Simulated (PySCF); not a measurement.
**[NO2]+ (SMILES O=[N+]=O) at PBE/def2-TZVPPD**

What is the vertical singlet–triplet gap of [NO2]+ at PBE/def2-TZVPPD? 

Program for the calculation: PySCF 2.14.0.

1 further run of the same task is left out (set aside as unsound or not needed). Runs told in other sessions of the task aren't counted.

**1. The molecule**

[NO2]+ has 3 atoms, charge +1, and is taken as a singlet. As SMILES, `O=[N+]=O`. Geometry: relaxed at GFN2-xTB.

Bond lengths: O1–N2 1.091 Å, N2–O3 1.091 Å. Angles: O1–N2–O3 180.0°.

**2. A single-point energy at PBE/def2-TZVPPD**

The input, calc.py:

```python
from pyscf import gto, dft

system = gto.M(
    atom='O -0.563200 0.911190 -0.206000; N -0.000010 -0.000010 -0.000000; O 0.563210 -0.911180 0.206000',
    verbose=3,
    max_memory=1860,
    basis='def2-tzvppd',
    charge=1,
)

mf = dft.RKS(system)
mf.xc = 'pbe'
mf.grids.level = 5
mf.conv_tol = 1e-10
mf.kernel()
if not mf.converged:
    mf = mf.newton().run(mf.mo_coeff, mf.mo_occ)

etot = mf.e_tot
print(f'total energy: {etot:.8f} hartree')
```

On the command line:

```
$ OMP_NUM_THREADS=1 python calc.py
```

Output:

```text
converged SCF energy = -204.629173700865
total energy: -204.62917370 hartree
```

It took 10 s on 1 thread of Arm Neoverse V2, shared host; peak memory 0.61 GiB.

**3. The triplet at the same level**

The input, run.py:

```python
from pyscf import gto, dft

molecule = gto.Mole()
molecule.atom = '''
O     -0.563200     0.911190    -0.206000
N     -0.000010    -0.000010     0.000000
O      0.563210    -0.911180     0.206000
'''
molecule.max_memory = 1860
molecule.charge = 1
molecule.spin = 2
molecule.basis = 'def2-tzvppd'
molecule.verbose = 4
molecule.build()

myscf = dft.UKS(molecule)
myscf.xc = 'pbe'
myscf.conv_tol = 1e-10
myscf.grids.level = 5
myscf.kernel()
if not myscf.converged:
    myscf = myscf.newton().run(myscf.mo_coeff, myscf.mo_occ)

energy = myscf.e_tot
print('E = %.10f Eh' % energy)
```

On the command line:

```
$ OMP_NUM_THREADS=1 python run.py
```

Output:

```text
PySCF version 2.14.0

[INPUT] num. atoms = 3
[INPUT] num. electrons = 22
[INPUT] charge = 1
[INPUT] spin (= nelec alpha-beta = 2S) = 2
[INPUT] symmetry False subgroup None
[INPUT] Mole.unit = angstrom
[INPUT] Symbol           X                Y                Z      unit          X                Y                Z       unit  Magmom
[INPUT]  1 O     -0.563200000000   0.911190000000  -0.206000000000 AA   -1.064293753355   1.721899547442  -0.389283581660 Bohr   0.0
[INPUT]  2 N     -0.000010000000  -0.000010000000   0.000000000000 AA   -0.000018897261  -0.000018897261   0.000000000000 Bohr   0.0
[INPUT]  3 O      0.563210000000  -0.911180000000   0.206000000000 AA    1.064312650616  -1.721880650181   0.389283581660 Bohr   0.0

nuclear repulsion = 69.856929396042
number of shells = 41
number of NR pGTOs = 162
number of NR cGTOs = 117
basis = def2-tzvppd
ecp = {}

******** <class 'pyscf.dft.uks.UKS'> ********
method = UKS
initial guess = minao
damping factor = 0
level_shift factor = 0
DIIS = <class 'pyscf.scf.diis.CDIIS'>
diis_start_cycle = 1
diis_space = 8
diis_damp = 0
SCF conv_tol = 1e-10
SCF conv_tol_grad = None
SCF max_cycles = 50
direct_scf = True
direct_scf_tol = 1e-13
number electrons alpha = 12  beta = 10
XC library pyscf.dft.libxc version 7.0.0
    S. Lehtola, C. Steigemann, M. J.T. Oliveira, and M. A.L. Marques.,  SoftwareX 7, 1–5 (2018)
XC functionals = pbe
    J. P. Perdew, K. Burke, and M. Ernzerhof.,  Phys. Rev. Lett. 77, 3865 (1996)
    J. P. Perdew, K. Burke, and M. Ernzerhof.,  Phys. Rev. Lett. 78, 1396 (1997)
    J. P. Perdew, K. Burke, and M. Ernzerhof.,  Phys. Rev. Lett. 77, 3865 (1996)
    J. P. Perdew, K. Burke, and M. Ernzerhof.,  Phys. Rev. Lett. 78, 1396 (1997)
radial grids:
    Treutler-Ahlrichs [JCP 102, 346 (1995); DOI:10.1063/1.469408] (M4) radial grids

becke partition: Becke, JCP 88, 2547 (1988); DOI:10.1063/1.454033
pruning grids: <function nwchem_prune>
grids dens level: 5
symmetrized grids: False
atomic radii adjust function: <function treutler_atomic_radii_adjust>
small_rho_cutoff = 0
Set gradient conv threshold to 1e-05
tot grids = 128072
init E= -205.975038335582

[... the frontier-level lines of each cycle are left out ...]



cycle= 1 E= -204.270957065767  delta_E=  1.7  |g|= 0.436  |ddm|= 1.44


cycle= 2 E= -204.092014904725  delta_E= 0.179  |g|= 0.882  |ddm|= 1.62


cycle= 3 E= -204.356026096509  delta_E= -0.264  |g|= 0.131  |ddm|= 0.597


cycle= 4 E= -204.368056579548  delta_E= -0.012  |g|= 0.0916  |ddm|= 0.862


cycle= 5 E= -204.374548716992  delta_E= -0.00649  |g|= 0.0203  |ddm|= 0.338


cycle= 6 E= -204.37466885756  delta_E= -0.00012  |g|= 0.00779  |ddm|= 0.0218


cycle= 7 E= -204.374683526787  delta_E= -1.47e-05  |g|= 0.00296  |ddm|= 0.00754


cycle= 8 E= -204.374685205158  delta_E= -1.68e-06  |g|= 0.00245  |ddm|= 0.00345


cycle= 9 E= -204.374687425792  delta_E= -2.22e-06  |g|= 0.00078  |ddm|= 0.00134


cycle= 10 E= -204.374687740732  delta_E= -3.15e-07  |g|= 0.000203  |ddm|= 0.00123


cycle= 11 E= -204.374687761854  delta_E= -2.11e-08  |g|= 4.07e-05  |ddm|= 0.000328


cycle= 12 E= -204.374687762714  delta_E= -8.6e-10  |g|= 2.29e-06  |ddm|= 7.65e-05


cycle= 13 E= -204.374687762716  delta_E= -1.82e-12  |g|= 6.18e-07  |ddm|= 3.27e-06


Extra cycle  E= -204.374687762717  delta_E= -6.82e-13  |g|= 7.89e-07  |ddm|= 1.92e-06
converged SCF energy = -204.374687762717  <S^2> = 2.0030599  2S+1 = 3.0020393
E = -204.3746877627 Eh
```

Wall time 23 s (1 thread of Arm Neoverse V2, shared host); peak memory 0.62 GiB.

**4. What came out**

Level: PBE/def2-TZVPPD.

| quantity | value |
| --- | --- |
| singlet: total energy | -204.62917 Eh |
| singlet: HOMO energy | -19.58 eV |
| singlet: LUMO energy | -11.59 eV |
| singlet: HOMO–LUMO gap | 7.99 eV |
| triplet: total energy | -204.37469 Eh |
| triplet: HOMO energy (highest over α and β) | -12.37 eV |
| triplet: ⟨S²⟩ | 2.003 |
| vertical energy of the triplet above the singlet | 6.925 eV |

What this shows: At this shape the triplet lies 6.92 eV (668 kJ/mol) above the singlet. Mulliken charges (singlet) run from -0.05 on O1 to +1.11 on N2; in a basis this large or diffuse they mean little.
